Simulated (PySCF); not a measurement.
# BSiH4 (SMILES [BH][SiH3]): UPBE/STO-6G

Aim: the vertical ionisation energy of BSiH4 at UPBE/STO-6G, from 2 runs. 

The results are computed with PySCF 2.14.0.

5 further runs of the same task are left out: 5 set aside as unsound or not needed.

## (1) Starting point

BSiH4: 6 atoms, total charge 0, spin state doublet. As SMILES, `[BH][SiH3]`. Geometry: relaxed at GFN2-xTB.

Bond lengths: B1–Si2 1.908 Å, B1–H3 1.158 Å, Si2–H4 1.483 Å, Si2–H5 1.476 Å, Si2–H6 1.476 Å. Angles: B1–Si2–H4 119.8°, B1–Si2–H5 111.1°, B1–Si2–H6 111.7°, Si2–B1–H3 148.3°, H4–Si2–H5 103.5°, H4–Si2–H6 103.4°, H5–Si2–H6 106.3°.

## (2) A single-point energy at UPBE/STO-6G

run.py reads:

```python
# [BH][SiH3]
from pyscf import gto, dft

mol = gto.Mole()
mol.atom = '''
B      1.773527    -1.568624     1.231005
Si    -0.507807     0.715072    -0.374752
H      2.280692    -3.630655     1.756652
H     -2.856264    -0.261576    -1.549934
H      0.742077     2.083839    -2.458269
H     -1.432223     2.661925     1.395298
'''
mol.max_memory = 1860
mol.basis = 'sto-6g'
mol.spin = 1
mol.charge = 0
mol.unit = 'bohr'
mol.verbose = 3
mol.build()

calc0 = dft.UKS(mol)
calc0.xc = 'pbe'
calc0.conv_tol = 1e-10
calc0.grids.level = 5
calc0.kernel()
if not calc0.converged:
    calc0 = calc0.newton().run(calc0.mo_coeff, calc0.mo_occ)

energy = calc0.e_tot
print('Final energy', energy)
```

The run is started by

```
$ OMP_NUM_THREADS=1 python run.py
```

Standard output:

```text
WARN: HOMO -0.0982934513869411 >= LUMO -0.09829345138694

converged SCF energy = -315.281930200963  <S^2> = 0.75228503  2S+1 = 2.0022837
Final energy -315.2819302009625
```

Wall time 4.8 s (1 thread of Arm Neoverse V1, shared host); peak memory 0.2 GiB.

## (3) The singlet cation at the same level

input.py reads:

```python
from pyscf import gto, dft

molecule = gto.M(
    atom='''
B    0.938510  -0.830080   0.651420
Si  -0.268720   0.378400  -0.198310
H    1.206890  -1.921260   0.929580
H   -1.511470  -0.138420  -0.820190
H    0.392690   1.102720  -1.300860
H   -0.757900   1.408630   0.738360
''',
    charge=1,
    spin=0,
    verbose=4,
    basis='sto-6g',
    max_memory=1860,
)

myscf = dft.RKS(molecule)
myscf.xc = 'pbe'
myscf.conv_tol = 1e-10
myscf.grids.level = 5
myscf.kernel()
if not myscf.converged:
    myscf = myscf.newton().run(myscf.mo_coeff, myscf.mo_occ)

energy = myscf.e_tot
print('Final energy', energy)
```

The run is started by

```
$ OMP_NUM_THREADS=1 python input.py
```

Standard output:

```text
PySCF version 2.14.0

[INPUT] num. atoms = 6
[INPUT] num. electrons = 22
[INPUT] charge = 1
[INPUT] spin (= nelec alpha-beta = 2S) = 0
[INPUT] symmetry False subgroup None
[INPUT] Mole.unit = angstrom
[INPUT] Symbol           X                Y                Z      unit          X                Y                Z       unit  Magmom
[INPUT]  1 B      0.938510000000  -0.830080000000   0.651420000000 AA    1.773526865166  -1.568623861479   1.231005392064 Bohr   0.0
[INPUT]  2 Si    -0.268720000000   0.378400000000  -0.198310000000 AA   -0.507807204193   0.715072365535  -0.374751587762 Bohr   0.0
[INPUT]  3 H      1.206890000000  -1.921260000000   0.929580000000 AA    2.280691562476  -3.630655214082   1.756651610873 Bohr   0.0
[INPUT]  4 H     -1.511470000000  -0.138420000000  -0.820190000000 AA   -2.856264345496  -0.261575890162  -1.549934470107 Bohr   0.0
[INPUT]  5 H      0.392690000000   1.102720000000  -1.300860000000 AA    0.742076551855   2.083838792080  -2.458269126402 Bohr   0.0
[INPUT]  6 H     -0.757900000000   1.408630000000   0.738360000000 AA   -1.432223429808   2.661924910846   1.395298181334 Bohr   0.0

nuclear repulsion = 43.1281884885107
number of shells = 12
number of NR pGTOs = 108
number of NR cGTOs = 18
basis = sto-6g
ecp = {}

******** <class 'pyscf.dft.rks.RKS'> ********
method = RKS
initial guess = minao
damping factor = 0
level_shift factor = 0
DIIS = <class 'pyscf.scf.diis.CDIIS'>
diis_start_cycle = 1
diis_space = 8
diis_damp = 0
SCF conv_tol = 1e-10
SCF conv_tol_grad = None
SCF max_cycles = 50
direct_scf = True
direct_scf_tol = 1e-13
XC library pyscf.dft.libxc version 7.0.0
    S. Lehtola, C. Steigemann, M. J.T. Oliveira, and M. A.L. Marques.,  SoftwareX 7, 1–5 (2018)
XC functionals = pbe
    J. P. Perdew, K. Burke, and M. Ernzerhof.,  Phys. Rev. Lett. 77, 3865 (1996)
    J. P. Perdew, K. Burke, and M. Ernzerhof.,  Phys. Rev. Lett. 78, 1396 (1997)
    J. P. Perdew, K. Burke, and M. Ernzerhof.,  Phys. Rev. Lett. 77, 3865 (1996)
    J. P. Perdew, K. Burke, and M. Ernzerhof.,  Phys. Rev. Lett. 78, 1396 (1997)
radial grids:
    Treutler-Ahlrichs [JCP 102, 346 (1995); DOI:10.1063/1.469408] (M4) radial grids

becke partition: Becke, JCP 88, 2547 (1988); DOI:10.1063/1.454033
pruning grids: <function nwchem_prune>
grids dens level: 5
symmetrized grids: False
atomic radii adjust function: <function treutler_atomic_radii_adjust>
small_rho_cutoff = 0
Set gradient conv threshold to 1e-05
Initial guess from minao.
tot grids = 180872
init E= -315.060390376438
  HOMO = -0.306567789570182  LUMO = -0.0982934589158314  gap/eV = 5.66743
cycle= 1 E= -314.990342587264  delta_E= 0.07  |g|= 0.331  |ddm|= 2.57
  HOMO = -0.514983441437357  LUMO = -0.435011687591067  gap/eV = 2.17614
cycle= 2 E= -313.174624279473  delta_E= 1.82  |g|= 2.05  |ddm|= 2.87
  HOMO = -0.509273157631479  LUMO = -0.392380104535039  gap/eV = 3.18082
cycle= 3 E= -315.037380683433  delta_E= -1.86  |g|= 0.18  |ddm|= 2.27
  HOMO = -0.496751753826519  LUMO = -0.378429751234875  gap/eV = 3.21971
cycle= 4 E= -315.052522186238  delta_E= -0.0151  |g|= 0.0334  |ddm|= 0.35
  HOMO = -0.49904370777801  LUMO = -0.377521742266276  gap/eV = 3.30678
cycle= 5 E= -315.052958797141  delta_E= -0.000437  |g|= 0.00624  |ddm|= 0.0549
  HOMO = -0.499835690693208  LUMO = -0.376883978095955  gap/eV = 3.34569
cycle= 6 E= -315.052987264368  delta_E= -2.85e-05  |g|= 0.000853  |ddm|= 0.0159
  HOMO = -0.499749567667599  LUMO = -0.376801073173761  gap/eV = 3.34560
cycle= 7 E= -315.052987764508  delta_E= -5e-07  |g|= 0.000174  |ddm|= 0.0021
  HOMO = -0.499716906685655  LUMO = -0.376795855034566  gap/eV = 3.34485
cycle= 8 E= -315.052987783225  delta_E= -1.87e-08  |g|= 5.51e-05  |ddm|= 0.00054
  HOMO = -0.499718288231615  LUMO = -0.376792864763202  gap/eV = 3.34497
cycle= 9 E= -315.052987785324  delta_E= -2.1e-09  |g|= 3.32e-06  |ddm|= 0.00014
  HOMO = -0.499718315008843  LUMO = -0.376792436910995  gap/eV = 3.34498
cycle= 10 E= -315.052987785331  delta_E= -6.99e-12  |g|= 6.78e-07  |ddm|= 8.75e-06
  HOMO = -0.499718125456251  LUMO = -0.376792683151031  gap/eV = 3.34497
Extra cycle  E= -315.05298778533  delta_E= 4.55e-13  |g|= 1.39e-06  |ddm|= 4.28e-06
converged SCF energy = -315.05298778533
Final energy -315.0529877853304
```

It took 3.6 s on 1 thread of Arm Neoverse V1, shared host; peak memory 0.2 GiB.

## (4) What came out

At UPBE/STO-6G:

| quantity | value |
| --- | --- |
| doublet BSiH4: total energy | -315.28193 Eh |
| doublet BSiH4: dipole moment | 0.22 D |
| doublet BSiH4: HOMO energy (highest over α and β) | -1.64 eV |
| doublet BSiH4: LUMO energy (lowest over α and β) | -0.57 eV |
| doublet BSiH4: ⟨S²⟩ | 0.752 |
| singlet cation: total energy | -315.05299 Eh |
| singlet cation: HOMO energy | -13.60 eV |
| singlet cation: LUMO energy | -10.25 eV |
| singlet cation: HOMO–LUMO gap | 3.34 eV |
| vertical ionisation energy (to the singlet cation) | 6.230 eV |

What this shows: The vertical ionisation energy comes to 6.23 eV (601 kJ/mol). Only the singlet of the ionised species was computed; a triplet could lie lower. In a minimal basis such a difference can be off by several eV, whatever the method. Mulliken charges (doublet BSiH4) run from -0.13 on H4 to +0.42 on Si2; they depend strongly on the basis.
